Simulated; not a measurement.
**The cluster SnO₂: trial inputs and their diagnosis**

Aim: try 3 inputs for the cluster SnO₂ as typed, read how each ends, and find what has to change.

The runs use an electronic-structure code, Gaussian basis; the settings change from run to run.

3 further runs of the same task are left out: 3 set aside as unsound or not needed.

## 1. The relaxed structure

The structure was relaxed beforehand with B3LYP-D4 in a triple-zeta def2 set. Sn takes a core potential in def2 sets; no spin-orbit term is included.

3 atoms, charge 0, spin multiplicity 1.

Atoms are counted from 1 here; the program's logs count them from 0.

Bond lengths: Sn1–O2 1.814 Å, Sn1–O3 1.814 Å. Angles: O2–Sn1–O3 180.0°.

Geometry (Å):

```mol
O2Sn
  3D, bonds by distance, orders not assigned

  3  2  0  0  0  0  0  0  0  0999 V2000
    0.0001    0.0000    0.0000 Sn  0  0
   -0.0802    1.7684    0.3951 O   0  0
    0.0801   -1.7684   -0.3951 O   0  0
  1  2  8  0
  1  3  8  0
M  END
```

## 2. Input 1

File in.yaml:

```yaml
crystal:
  periodic: [false, false, false]
  atoms:
    - {symbol: Sn, position_ang: [0.000065, 0.000000, 0.000009]}
    - {symbol: O, position_ang: [-0.084187, 1.856779, 0.414852]}
    - {symbol: O, position_ang: [0.084133, -1.856779, -0.414871]}
basis:
  gaussian: {orbitals: def2-SVPD, fitting: {mean_field: cc-pVTZ-jkfit}}
total_charge: 1
magnetization: {spin_polarized: true, initial_magnetization: 1}
hamiltonian: {xc: {name: B97M-V}}
output: {forces: true}
```

Started as:

```console
$ dft run in.yaml --threads 2 --pin off --events-out ev --progress --plain --max-ram 4352MiB
```

Output:

```text
Functional definition: B97M-V
  name "B97M-V"
  cite "Mardirossian & Head-Gordon, J. Chem. Phys. 142, 074111 (2015) doi:10.1063/1.4907719"
  cite "Becke, J. Chem. Phys. 107, 8554 (1997) doi:10.1063/1.475007"
  cite "Vydrov & Van Voorhis, J. Chem. Phys. 133, 244103 (2010) doi:10.1063/1.3521275"
  # Of w^i u^j: cxij and so on, Table III.
  parameter cx00 = 1.000
  parameter cx01 = 1.308
  parameter cx02 = 1.901
  parameter cx10 = 0.416
  parameter cx11 = 3.070
  parameter css00 = 1.000
  parameter css02 = -1.855
  parameter css10 = -5.668
  parameter css32 = -20.497
  parameter css42 = -20.364
  parameter cos00 = 1.000
  parameter cos01 = 1.573
  parameter cos03 = -6.298
  parameter cos10 = 2.535
  parameter cos32 = -6.427
  parameter b = 6.0
  parameter c = 0.01
  gx(w, u) = cx00 + cx01*u + cx02*u^2 + (cx10 + cx11*u)*w
  gss(w, u) = css00 + css02*u^2 + css10*w + (css32*w^3 + css42*w^4)*u^2
  gos(w, u) = cos00 + cos01*u + cos03*u^3 + cos10*w + cos32*w^3*u^2
  exchange = spin_sum(e_x_unif_s*gx(b97_w, b97_u_x))
  correlation = spin_sum(e_c_pw_mod_same_spin*gss(b97_w, b97_u_same))
      + integral(e_c_pw_mod_opposite_spin*gos(b97_w_opposite, b97_u_opposite)) + vv10(b, c)
Error: <dir> the basis set cc-pVTZ-JKFIT has no functions for Sn
```

Wall time 0.05 s (2 threads of Arm Neoverse V2, shared host).

What is wrong: The program refused the input. The fitting set named has no entry for an element of this molecule. Cure: leave the fitting key out, or name a set that covers all elements and suits the basis. The input also asks for charge 1 and multiplicity 2, not those of the species named; set them back first. Its coordinates are also moved off the relaxed structure.

## 3. Input 2

File in.yaml:

```yaml
crystal:
  periodic: [false, false, false]
  atoms:
    - {symbol: Sn, position_ang: [0.000062, 0.000000, 0.000008]}
    - {symbol: O, position_ang: [-0.080179, 1.768361, 0.395097]}
    - {symbol: O, position_ang: [0.080126, -1.768361, -0.395115]}
basis:
  gaussian: {orbitals: ANO-RCC-VTZP}
total_charge: 1
magnetization: {spin_polarized: true, initial_magnetization: 1}
hamiltonian: {xc: {name: HF}}
correlation: {method: mp2, frozen_orbitals: {Sn: 9}}
```

Launched as before.

Output:

```text
Functional definition: HF
  name "HF"
  cite "Fock, Z. Phys. 61, 126 (1930) doi:10.1007/BF01340294"
  parent pbe
  exchange = exact_x
  correlation = 0
Error: "frozen_orbitals" has no count for O
```

It took 0.1 s on 2 threads of Arm Neoverse V2, shared host.

Diagnosis: The program refused the input. Frozen orbitals are typed for one element alone, and the program wants a count for each. It also asks for charge 1 and multiplicity 2, another species or state than the molecule above. To mend it, leave frozen_orbitals out, or give every element a count that its core really has, and set charge and spin to those of the species named.

## 4. Input 3

File in.yaml:

```yaml
crystal:
  periodic: [false, false, false]
  atoms:
    - {symbol: Sn, position_ang: [-0.121354, -0.176317, 0.099998]}
    - {symbol: O, position_ang: [-0.088071, 1.721784, 0.314905]}
    - {symbol: O, position_ang: [0.188388, -1.783973, -0.271362]}
basis:
  gaussian: {orbitals: def2-mTZVP, fitting: {mean_field: def2-universal-jkfit}, final_grid: {core_spheres: 8, valence_spheres: 7, degree: 23}}
hamiltonian: {xc: {name: BHLYP}, dispersion: d3bj}
relax: {f_tol: 0.0001, max_steps: 2}
output: {forces: true}
```

The command is unchanged.

Output:

```text
Functional definition: BHLYP
  name "BHLYP"
  cite "Becke, J. Chem. Phys. 98, 1372 (1993) doi:10.1063/1.464304"
  cite "Becke, Phys. Rev. A 38, 3098 (1988) doi:10.1103/PhysRevA.38.3098"
  cite "Lee, Yang & Parr, Phys. Rev. B 37, 785 (1988) doi:10.1103/PhysRevB.37.785"
  parameter a = 0.5
  exchange = (1 - a)*b88_x + a*exact_x
  correlation = lyp_c
372 factors; integrals over basis functions are off by at most 8.8e-1 eV
mean field evaluation 1: about -9906.6794 eV, gradient 8.2e1 eV
mean field evaluation 2: about -9856.7008 eV, gradient 1.7e2 eV
mean field evaluation 4: about -9918.6451 eV, gradient 2.1e1 eV
mean field evaluation 8: about -9919.4500 eV, gradient 1.6e-1 eV
mean field evaluation 16: about -9919.4505 eV, gradient 2.8e-5 eV
mean field -9919.45048966 eV, -364.5330818501 hartree, gradient 2.8e-5 eV, S^2 0.000000; 0 other end points of the search recorded, 0 dependent functions left out
the calculation of the forces begins
reference -9919.45062567 eV, -364.5330868484 hartree; 19, 19 occupied and 65, 65 virtual orbitals, 372 factors
relax step   1: F+E_penalty+E_count = -9919.52692353 eV  Δ(F+E_penalty+E_count) = +0.000e0 eV  max|allowed force component| = 9.675e0 eV/Å  Δτ_max = 0.0000 Å  (31 SCF iters, accepted)
these checks for a lower state are left out or cut short: starts, cluster_reference, orbital_swaps, neighbouring_geometries, increment
372 factors; integrals over basis functions are off by at most 8.8e-1 eV
mean field -9920.04621915 eV, -364.5549745050 hartree, gradient 9.2e-6 eV, S^2 0.000000; 0 other end points of the search recorded, 0 dependent functions left out
the calculation of the forces begins
reference -9920.04635179 eV, -364.5549793793 hartree; 19, 19 occupied and 65, 65 virtual orbitals, 372 factors
relax step   2: F+E_penalty+E_count = -9920.12258173 eV  Δ(F+E_penalty+E_count) = -5.957e-1 eV  max|allowed force component| = 9.745e-1 eV/Å  Δτ_max = 0.0929 Å  (38 SCF iters, accepted)
Error: geometry relaxation did not converge after 2 steps: max|allowed force component| = 9.75e-1 eV/Å (threshold 1.0e-4). Raise `relax.max_steps` over both its present limit and 2, loosen `relax.f_tol`, or start from a geometry closer to equilibrium. Where this run's directory can be resumed (`checkpoint.write`), a resume goes on for up to `relax.max_steps` more
```

Run time: 1 s. Hardware: 2 threads of Arm Neoverse V2, shared host.

What is wrong: It stopped unconverged. The relaxation is allowed too few steps for its threshold. The start was also shaken off the relaxed geometry, so there is far to go. To mend it, raise relax.max_steps.

## 5. How the tries ended

```csv
input,level,ended,cause,time
1,B97M-V/def2-SVPD,refused,the fitting set named has no entry for an element of this molecule,0.05 s
2,MP2/ANO-RCC-VTZP,refused,"frozen orbitals are typed for one element alone, and the program wants a count for each",0.1 s
3,BHLYP/def2-mTZVP,not converged,the relaxation is allowed too few steps for its threshold,1 s
```

2 refused, 1 not converged. A refusal costs next to no computing time.
